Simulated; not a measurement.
# BNH (doublet): one geometry, many settings at angle N2–B1–H3 = 107.8°

Aim: run BNH (doublet) at one geometry under a spread of methods and options, and see what each costs and gives.

Method: the settings change from run to run; program: unnamed code, Gaussian basis.

12 further runs of the same task are left out: 1 for a mislabelled method, 9 that didn't finish, 2 set aside as unsound or not needed.

**1. What is computed**

The geometry derives from a PBE0/def2-TZVP stationary point (not a proven minimum). One angle is set to the value named; bond lengths are kept.

3 atoms, charge 0, spin multiplicity 2.

Atoms are counted from 1 here; the program's logs count them from 0.

Bond lengths: B1–N2 1.306 Å, B1–H3 1.174 Å. Angles: N2–B1–H3 107.8°.

**2. CASCI(3,3)/STO-3G**

Input file in.yaml:

```yaml
crystal:
  periodic: [false, false, false]
  atoms:
    - {symbol: B, position_ang: [-0.444224, 0.000000, 0.535147]}
    - {symbol: N, position_ang: [0.325067, 0.000000, -0.519815]}
    - {symbol: H, position_ang: [0.247429, 0.000000, 1.483640]}
basis:
  gaussian: {orbitals: STO-3G}
magnetization: {spin_polarized: false, initial_magnetization: 1}
correlation: {active_space: {window: {electrons: 3, orbitals: 3}, fixed_orbitals: true}}
scf: {lower_state_search: full}
output: {forces: true}
```

Started as:

```
> dft run in.yaml --threads 1 --pin off --events-out ev --progress --plain --max-ram 2393MiB
```

The program printed:

```text
Functional definition: HF
  name "HF"
  cite "Fock, Z. Phys. 61, 126 (1930) doi:10.1007/BF01340294"
  parent pbe
  exchange = exact_x
  correlation = 0
144 factors; integrals over basis functions are off by at most 3.8e-5 eV
mean field evaluation 1: about -2134.3030 eV, gradient 2.4e1 eV
mean field evaluation 2: about -2134.3151 eV, gradient 2.4e1 eV
mean field evaluation 4: about -2136.7540 eV, gradient 1.9e0 eV
mean field evaluation 8: about -2136.8079 eV, gradient 4.9e-2 eV
mean field evaluation 16: about -2136.3963 eV, gradient 5.8e-1 eV
mean field evaluation 32: about -2136.7575 eV, gradient 9.1e-1 eV
mean field evaluation 64: about -2040.7674 eV, gradient 8.9e1 eV
mean field evaluation 96: about -2092.9789 eV, gradient 5.1e1 eV
mean field evaluation 128: about -2131.8103 eV, gradient 1.5e-7 eV
mean field evaluation 160: about -2129.8560 eV, gradient 1.6e1 eV
mean field -2136.80683882 eV, -78.5262029469 hartree, gradient 2.9e-6 eV, S^2 0.750000; 15 other end points of the search recorded, 0 dependent functions left out
reference -2136.80683882 eV, -78.5262029469 hartree; 7, 6 occupied and 4, 5 virtual orbitals, 144 factors
state -2137.11495705 eV, -78.5375260829 hartree
the calculation of the forces begins
Total energy: -2137.11495705 eV, -78.5375260829 hartree
Atom 0 at    -0.444224     0.000000     0.535147 Å, force     0.096329    -0.000000     4.387820 eV/Å
Atom 1 at     0.325067     0.000000    -0.519815 Å, force     1.630786     0.000000    -4.169893 eV/Å
Atom 2 at     0.247429     0.000000     1.483640 Å, force    -1.727115    -0.000000    -0.217928 eV/Å
Dipole moment:    -0.085518     0.000000     0.275203 e Å
```

Run time: 0.15 s. Hardware: 1 thread of Intel Xeon Platinum 8488C, shared host.

From the report: 5 determinants; active occupations 1.88, 1.00, 0.12.

**3. MP2 on ROHF/def2-SVPD**

Input file in.yaml:

```yaml
crystal:
  periodic: [false, false, false]
  atoms:
    - {symbol: B, position_ang: [-0.444224, 0.000000, 0.535147]}
    - {symbol: N, position_ang: [0.325067, 0.000000, -0.519815]}
    - {symbol: H, position_ang: [0.247429, 0.000000, 1.483640]}
basis:
  gaussian: {orbitals: def2-SVPD}
magnetization: {spin_polarized: false, initial_magnetization: 1}
correlation: {method: mp2, electrons: outside_noble_gas}
```

Launched as before.

The program printed, cut to the lines that bear on the results:

```text
Functional definition: HF
  name "HF"
  cite "Fock, Z. Phys. 61, 126 (1930) doi:10.1007/BF01340294"
  parent pbe
[...]
473 factors; integrals over basis functions are off by at most 8.9e-4 eV
[...]
mean field -2163.44958075 eV, -79.5053056539 hartree, gradient 2.0e-6 eV, S^2 0.750000; 8 other end points of the search recorded, 0 dependent functions left out
[...]
unrestricted determinant -2164.03448097 eV, -79.5268003403 hartree, S^2 1.3661
2 core orbitals not correlated: weight in the atoms' cores, before any rotation towards them, 1.000 or more for the frozen orbitals, at most 0.000 for the correlated occupied ones
reference -2163.44958075 eV, -79.5053056539 hartree; 5, 4 occupied and 41, 42 virtual orbitals, 473 factors
second order -6.23772581 eV of doubles, -0.08361940 eV of singles
Total energy: -2169.77092596 eV, -79.7376108055 hartree
```

Run time: 1.3 s. Hardware: 1 thread of Intel Xeon Platinum 8488C, shared host.

**4. CASSCF(5,7)/6-31G**

in.yaml, as its differences from that of step 3:

```diff
@@ -7,4 +7,5 @@
 basis:
-  gaussian: {orbitals: def2-SVPD}
+  gaussian: {orbitals: 6-31G}
 magnetization: {spin_polarized: false, initial_magnetization: 1}
-correlation: {method: mp2, electrons: outside_noble_gas}
+correlation: {active_space: {window: {electrons: 5, orbitals: 7}}}
+output: {forces: true}
```

The command is unchanged.

The program printed, cut to the lines that bear on the results:

```text
Functional definition: HF
  name "HF"
  cite "Fock, Z. Phys. 61, 126 (1930) doi:10.1007/BF01340294"
  parent pbe
[...]
290 factors; integrals over basis functions are off by at most 2.5e-4 eV
[...]
mean field -2164.18345661 eV, -79.5322750941 hartree, gradient 1.5e-6 eV, S^2 0.750000; 8 other end points of the search recorded, 0 dependent functions left out
reference -2164.18345661 eV, -79.5322750941 hartree; 7, 6 occupied and 13, 14 virtual orbitals, 290 factors
state -2166.83830764 eV, -79.6298390701 hartree
[...]
Total energy: -2166.83830764 eV, -79.6298390701 hartree
Atom 0 at    -0.444224     0.000000     0.535147 Å, force     1.160948     0.000000     1.529164 eV/Å
Atom 1 at     0.325067     0.000000    -0.519815 Å, force     0.087040    -0.000000    -2.806369 eV/Å
Atom 2 at     0.247429     0.000000     1.483640 Å, force    -1.247988    -0.000000     1.277205 eV/Å
Dipole moment:    -0.286909     0.000000     0.225001 e Å
```

Wall time 4 s (1 thread of Intel Xeon Platinum 8488C, shared host).

From the report: 735 determinants; active occupations 1.92, 1.92, 0.98, 0.08, 0.07, 0.01, 0.00.

**5. CCSD(T)/6-31++G****

Input file in.yaml:

```yaml
crystal:
  periodic: [false, false, false]
  atoms:
    - {symbol: B, position_ang: [-0.444224, 0.000000, 0.535147]}
    - {symbol: N, position_ang: [0.325067, 0.000000, -0.519815]}
    - {symbol: H, position_ang: [0.247429, 0.000000, 1.483640]}
basis:
  gaussian: {orbitals: "6-31++G**"}
magnetization: {spin_polarized: true, initial_magnetization: 1}
hamiltonian: {xc: {name: B3LYP}, pseudopotentials: {relativity: scalar}}
correlation: {method: ccsd_t, electrons: outside_noble_gas}
scf: {lower_state_search: off}
```

Same command.

The program printed, cut to the lines that bear on the results:

```text
Functional definition: B3LYP
  name "B3LYP"
  cite "Stephens, Devlin, Chabalowski & Frisch, J. Phys. Chem. 98, 11623 (1994) doi:10.1021/j100096a001"
  cite "Becke, Phys. Rev. A 38, 3098 (1988) doi:10.1103/PhysRevA.38.3098"
  cite "Lee, Yang & Parr, Phys. Rev. B 37, 785 (1988) doi:10.1103/PhysRevB.37.785"
  cite "Vosko, Wilk & Nusair, Can. J. Phys. 58, 1200 (1980) doi:10.1139/p80-159"
[...]
395 factors; integrals over basis functions are off by at most 1.2e-3 eV
[...]
mean field -2179.49444506 eV, -80.0949435416 hartree, gradient 5.9e-6 eV, S^2 0.766823; 0 other end points of the search recorded, 0 dependent functions left out
2 core orbitals not correlated: weight in the atoms' cores, before any rotation towards them, 1.000 or more for the frozen orbitals, at most 0.000 for the correlated occupied ones
reference -2165.95976995 eV, -79.5975534055 hartree; 5, 4 occupied and 37, 38 virtual orbitals, 395 factors
second order -6.65342889 eV of doubles, -0.27033775 eV of singles
cycle   1  -6.56246275 eV  change    3.6e-1 eV  update   1.1e-1
[...]
cycle  16  -6.96474819 eV  change   -8.2e-6 eV  update   6.6e-6
perturbative correction -0.36156826 eV, -0.0132873885 hartree
Total energy: -2173.28608640 eV, -79.8667905691 hartree
Relativity: scalar
Checks for a lower state left out: stability, starts, cluster_reference, orbital_swaps, neighbouring_geometries, increment
```

Run time: 1.2 s. Hardware: 1 thread of Intel Xeon Platinum 8488C, shared host.

From the report: ⟨S²⟩ of the determinant 0.767 (pure doublet: 0.75); correlation -7.3263 eV; T1 0.019; largest double amplitude 0.05. The orbitals are Kohn-Sham ones, so correlation energy and T1 don't compare with those on Hartree-Fock orbitals.

**6. CCSD(T) on UHF/6-31G***

in.yaml, as its differences from that of step 5:

```diff
@@ -7,6 +7,4 @@
 basis:
-  gaussian: {orbitals: "6-31++G**"}
+  gaussian: {orbitals: "6-31G*"}
 magnetization: {spin_polarized: true, initial_magnetization: 1}
-hamiltonian: {xc: {name: B3LYP}, pseudopotentials: {relativity: scalar}}
 correlation: {method: ccsd_t, electrons: outside_noble_gas}
-scf: {lower_state_search: off}
```

The command is unchanged.

The program printed, cut to the lines that bear on the results:

```text
Functional definition: HF
  name "HF"
  cite "Fock, Z. Phys. 61, 126 (1930) doi:10.1007/BF01340294"
  parent pbe
[...]
310 factors; integrals over basis functions are off by at most 7.1e-4 eV
[...]
mean field -2165.70782743 eV, -79.5882946885 hartree, gradient 2.0e-6 eV, S^2 1.376576; 21 other end points of the search recorded, 0 dependent functions left out
determinant -2165.70782743 eV, -79.5882946885 hartree, with singles and doubles -2171.41869133 eV, -79.7981650659 hartree
determinant -2165.40170391 eV, -79.5770448569 hartree, with singles and doubles -2171.67012814 eV, -79.8074051981 hartree
determinant -2165.39054874 eV, -79.5766349118 hartree, with singles and doubles -2171.74043983 eV, -79.8099891053 hartree
determinant -2165.29799043 eV, -79.5732334567 hartree, with singles and doubles -2171.36165618 eV, -79.7960690630 hartree
[...]
determinant -2165.39054874 eV, -79.5766349118 hartree, with singles and doubles -2171.76249619 eV, -79.8107996616 hartree
determinant -2165.29799043 eV, -79.5732334567 hartree, with singles and doubles -2171.42271402 eV, -79.7983128970 hartree
determinant -2165.23340606 eV, -79.5708600249 hartree, with singles and doubles -2171.76346537 eV, -79.8108352782 hartree
determinant -2164.97632957 eV, -79.5614126379 hartree, with singles and doubles -2171.62908365 eV, -79.8058968412 hartree
2 core orbitals not correlated: weight in the atoms' cores, before any rotation towards them, 1.000 or more for the frozen orbitals, at most 0.000 for the correlated occupied ones
reference -2165.39054874 eV, -79.5766349118 hartree; 5, 4 occupied and 25, 26 virtual orbitals, 310 factors
second order -5.46171288 eV of doubles, -0.00000000 eV of singles
cycle   1  -6.37195136 eV  change   -3.9e-6 eV  update   4.5e-6
perturbative correction -0.28198340 eV, -0.0103626988 hartree
Total energy: -2172.04448350 eV, -79.8211625041 hartree
```

It took 3.2 s on 1 thread of Intel Xeon Platinum 8488C, shared host.

From the report: ⟨S²⟩ of the determinant 0.901 (pure doublet: 0.75); correlation -6.6539 eV; T1 0.066; largest double amplitude 0.09.

**7. CISD/6-31G**

Input file in.yaml:

```yaml
crystal:
  periodic: [false, false, false]
  atoms:
    - {symbol: B, position_ang: [-0.444224, 0.000000, 0.535147]}
    - {symbol: N, position_ang: [0.325067, 0.000000, -0.519815]}
    - {symbol: H, position_ang: [0.247429, 0.000000, 1.483640]}
basis:
  gaussian: {orbitals: 6-31G}
magnetization: {spin_polarized: false, initial_magnetization: 1}
correlation: {active_space: {ras: {orbitals: [4, 1, 13], electrons: 9, max_holes: 2, max_particles: 2}, fixed_orbitals: true}}
scf: {lower_state_search: off}
```

Launched as before.

The program printed:

```text
Functional definition: HF
  name "HF"
  cite "Fock, Z. Phys. 61, 126 (1930) doi:10.1007/BF01340294"
  parent pbe
  exchange = exact_x
  correlation = 0
these checks for a lower state are left out or cut short: stability, starts, cluster_reference, orbital_swaps, neighbouring_geometries, increment
290 factors; integrals over basis functions are off by at most 2.5e-4 eV
mean field evaluation 1: about -2161.2577 eV, gradient 2.7e1 eV
mean field evaluation 2: about -2161.2608 eV, gradient 2.7e1 eV
mean field evaluation 4: about -2164.0605 eV, gradient 2.4e0 eV
mean field evaluation 8: about -2164.1725 eV, gradient 3.0e-1 eV
mean field evaluation 16: about -2164.1835 eV, gradient 1.5e-6 eV
mean field -2164.18345661 eV, -79.5322750941 hartree, gradient 1.5e-6 eV, S^2 0.750000; 0 other end points of the search recorded, 0 dependent functions left out
reference -2164.18345661 eV, -79.5322750941 hartree; 7, 6 occupied and 13, 14 virtual orbitals, 290 factors
state -2168.68022590 eV, -79.6975283174 hartree
Total energy: -2168.68022590 eV, -79.6975283174 hartree
Checks for a lower state left out: stability, starts, cluster_reference, orbital_swaps, neighbouring_geometries, increment
```

It took 0.33 s on 1 thread of Intel Xeon Platinum 8488C, shared host.

From the report: 3,916 determinants.

**8. CASSCF(3,10)/def2-mTZVP**

Input file in.yaml:

```yaml
crystal:
  periodic: [false, false, false]
  atoms:
    - {symbol: B, position_ang: [-0.444224, 0.000000, 0.535147]}
    - {symbol: N, position_ang: [0.325067, 0.000000, -0.519815]}
    - {symbol: H, position_ang: [0.247429, 0.000000, 1.483640]}
basis:
  gaussian: {orbitals: def2-mTZVP}
magnetization: {spin_polarized: false, initial_magnetization: 1}
correlation: {active_space: {window: {electrons: 3, orbitals: 10}, states: [{multiplicity: 2, weights: [1, 1, 1, 1]}, {multiplicity: 4, weights: [1]}], root: 0}}
```

The command is unchanged.

The program printed, cut to the lines that bear on the results:

```text
Functional definition: HF
  name "HF"
  cite "Fock, Z. Phys. 61, 126 (1930) doi:10.1007/BF01340294"
  parent pbe
[...]
662 factors; integrals over basis functions are off by at most 1.9e-7 eV
[...]
mean field -2165.75247542 eV, -79.5899354719 hartree, gradient 2.7e-6 eV, S^2 0.750000; 8 other end points of the search recorded, 0 dependent functions left out
reference -2165.75247542 eV, -79.5899354719 hartree; 7, 6 occupied and 34, 35 virtual orbitals, 662 factors
state -2167.38284848 eV, -79.6498505767 hartree
state -2167.15342271 eV, -79.6414193353 hartree
state -2163.77854761 eV, -79.5173949630 hartree
state -2163.23768842 eV, -79.4975187543 hartree
state -2165.09956764 eV, -79.5659415536 hartree
Total energy: -2167.38284848 eV, -79.6498505767 hartree
```

Wall time 6.5 s (1 thread of Intel Xeon Platinum 8488C, shared host).

From the report: 450 determinants; active occupations (of the averaged states) 1.28, 1.05, 0.60, 0.06, 0.00, 0.00, 0.00, 0.00, 0.00, 0.00.

**9. BCCD(T) on UHF/6-31G**

Input file in.yaml:

```yaml
crystal:
  periodic: [false, false, false]
  atoms:
    - {symbol: B, position_ang: [-0.444224, 0.000000, 0.535147]}
    - {symbol: N, position_ang: [0.325067, 0.000000, -0.519815]}
    - {symbol: H, position_ang: [0.247429, 0.000000, 1.483640]}
basis:
  gaussian: {orbitals: 6-31G}
magnetization: {spin_polarized: true, initial_magnetization: 1}
correlation: {method: bccd_t, electrons: valence}
output: {forces: true}
```

Launched as before.

The program printed, cut to the lines that bear on the results:

```text
Functional definition: HF
  name "HF"
  cite "Fock, Z. Phys. 61, 126 (1930) doi:10.1007/BF01340294"
  parent pbe
[...]
290 factors; integrals over basis functions are off by at most 2.5e-4 eV
[...]
mean field -2164.72573947 eV, -79.5522036217 hartree, gradient 3.4e-6 eV, S^2 1.388355; 19 other end points of the search recorded, 0 dependent functions left out
determinant -2164.72573947 eV, -79.5522036217 hartree, with singles and doubles -2168.59721829 eV, -79.6944778442 hartree
determinant -2164.45587674 eV, -79.5422863491 hartree, with singles and doubles -2169.03192552 eV, -79.7104530404 hartree
determinant -2164.23708776 eV, -79.5342460026 hartree, with singles and doubles -2168.84258587 eV, -79.7034949365 hartree
determinant -2164.23648381 eV, -79.5342238078 hartree, with singles and doubles -2168.57928671 eV, -79.6938188707 hartree
[...]
determinant -2164.23648381 eV, -79.5342238078 hartree, with singles and doubles -2168.62350685 eV, -79.6954439310 hartree
2 core orbitals not correlated: weight in the atoms' cores, before any rotation towards them, 1.000 or more for the frozen orbitals, at most 0.000 for the correlated occupied ones
reference -2164.45587674 eV, -79.5422863491 hartree; 5, 4 occupied and 13, 14 virtual orbitals, 290 factors
second order -3.76549262 eV of doubles, -0.00000000 eV of singles
cycle   1  -4.51903769 eV  change    1.0e-1 eV  update   4.6e-2
[...]
cycle  30  -4.54821188 eV  change    4.5e-8 eV  update   3.3e-8
perturbative correction -0.27666093 eV, -0.0101671015 hartree
[...]
Total energy: -2169.28074954 eV, -79.7195971544 hartree
Atom 0 at    -0.444224     0.000000     0.535147 Å, force     0.250633    -0.000000     0.761244 eV/Å
Atom 1 at     0.325067     0.000000    -0.519815 Å, force     0.231306     0.000000    -2.249135 eV/Å
Atom 2 at     0.247429     0.000000     1.483640 Å, force    -0.481939    -0.000000     1.487890 eV/Å
Dipole moment:    -0.250640    -0.000000     0.245139 e Å
```

It took 2.1 s on 1 thread of Intel Xeon Platinum 8488C, shared host.

From the report: ⟨S²⟩ of the determinant 0.913 (pure doublet: 0.75); correlation -4.8249 eV; largest double amplitude 0.10.

**10. CISD/6-31++G****

Input file in.yaml:

```yaml
crystal:
  periodic: [false, false, false]
  atoms:
    - {symbol: B, position_ang: [-0.444224, 0.000000, 0.535147]}
    - {symbol: N, position_ang: [0.325067, 0.000000, -0.519815]}
    - {symbol: H, position_ang: [0.247429, 0.000000, 1.483640]}
basis:
  gaussian: {orbitals: "6-31++G**"}
magnetization: {spin_polarized: false, initial_magnetization: 1}
correlation: {active_space: {ras: {orbitals: [4, 1, 37], electrons: 9, max_holes: 2, max_particles: 2}, fixed_orbitals: true}}
```

Same command.

The program printed:

```text
Functional definition: HF
  name "HF"
  cite "Fock, Z. Phys. 61, 126 (1930) doi:10.1007/BF01340294"
  parent pbe
  exchange = exact_x
  correlation = 0
395 factors; integrals over basis functions are off by at most 1.2e-3 eV
mean field evaluation 1: about -2162.0932 eV, gradient 2.9e1 eV
mean field evaluation 2: about -2162.0955 eV, gradient 2.9e1 eV
mean field evaluation 4: about -2165.0820 eV, gradient 3.1e0 eV
mean field evaluation 8: about -2165.2459 eV, gradient 2.2e-1 eV
mean field evaluation 16: about -2165.2532 eV, gradient 2.6e-6 eV
mean field evaluation 32: about -2165.2533 eV, gradient 6.5e-2 eV
mean field evaluation 64: about -2165.2532 eV, gradient 2.6e-6 eV
mean field -2165.25320336 eV, -79.5715875622 hartree, gradient 2.6e-6 eV, S^2 0.750000; 8 other end points of the search recorded, 0 dependent functions left out
reference -2165.25320336 eV, -79.5715875622 hartree; 7, 6 occupied and 37, 38 virtual orbitals, 395 factors
state -2171.58323468 eV, -79.8042119223 hartree
Total energy: -2171.58323468 eV, -79.8042119223 hartree
```

Run time: 1.5 s. Hardware: 1 thread of Intel Xeon Platinum 8488C, shared host.

From the report: 30,443 determinants.

**11. All runs side by side**

Where basis and cores are those of an earlier FCI/6-31G run (-2169.3423 eV), and the state is the same kind, the miss against it is given.

```csv
level,correlated,functions,energy (eV),from FCI (meV),time
"CASCI(3,3)/STO-3G",,11,-2137.1150,,0.15 s
MP2 on ROHF/def2-SVPD,outside noble gas,48,-2169.7709,,1.3 s
"CASSCF(5,7)/6-31G",,20,-2166.8383,2504.0,4 s
"CCSD(T)/6-31++G** (on B3LYP orbitals, relativity set)",outside noble gas,44,-2173.2861,,1.2 s
CCSD(T) on UHF/6-31G*,outside noble gas,32,-2172.0445,,3.2 s
CISD/6-31G,outside noble gas,20,-2168.6802,662.1,0.33 s
"CASSCF(3,10)/def2-mTZVP (lowest root of an average)",,41,-2167.3828,,6.5 s
BCCD(T) on UHF/6-31G,valence,20,-2169.2807,61.6,2.1 s
CISD/6-31++G**,valence,44,-2171.5832,,1.5 s
```

**12. Results**

```
quantity                                                       value
    runs                                                           9
quickest                                   CASCI(3,3)/STO-3G, 0.15 s
 slowest  CASSCF(3,10)/def2-mTZVP (lowest root of an average), 6.5 s
```

In words: Total energies in different bases, with other cores or another treatment of relativity can't be set against each other. CASSCF(3,10)/def2-mTZVP (lowest root of an average) took 43 times as long as CASCI(3,3)/STO-3G; the jobs differ in more than the method. Among the correlated runs with a miss given, it spans +62 to +662 meV. Hartree-Fock, CASSCF and CASCI lack dynamic correlation by design.
